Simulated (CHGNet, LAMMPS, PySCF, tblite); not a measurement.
**Ladder of methods for the lattice constant a of rock-salt LiF**

Reference value: 3.972 Å (measured, static lattice: zero-point anharmonic expansion removed, sources range from 3.964 to 3.974; as tabulated in Mejia-Rodriguez and Trickey (2018), arXiv:1807.09216).

| level (code) | value (Å) | error (%) |
|---|---|---|
| ionic model joung2008 (rigid ions, set for SPC/E water, LAMMPS) | 4.286 | +7.91 |
| EIM (LAMMPS) | 4.018 | +1.16 |
| GFN2-xTB (tblite) | 5.070 | +28 |
| CHGNet 0.3.0 (CHGNet) | 4.091 | +3.00 |
| PBE (PySCF) | 4.071 ± 0.02 | +2.49 |
| Hartree–Fock (PySCF) | 3.994 ± 0.02 | +0.55 |
| MP2 (PySCF) | 4.031 ± 0.02 | +1.49 |

Leaving aside ionic model joung2008, EIM, which can be fitted to such values or carry a doubt: The best agreement in this table is that of Hartree–Fock (+0.55 %). GFN2-xTB (+28 %) lies farthest from it. No level tried lands within 0.5 %. All 5 levels lie above the reference.

A ± on a computed value is a rough bar: the spread of its extrapolation, a floor set from checks against published values, or a statistical error. GFN2-xTB: the cell moved over 20 % in volume from its start. GFN2-xTB: the method was fitted mainly to molecules. GFN2-xTB: the run uses a supercell at the zone centre in place of a k mesh.

Empirical potentials (EIM, ionic model joung2008) are fitted to chosen data, which need not cover the solid at hand: agreement can be built in, and what lay outside the fit can be far off. Machine-learned potentials (CHGNet 0.3.0) are trained on DFT data, which may include these solids.

Differences are worked out from the printed values.
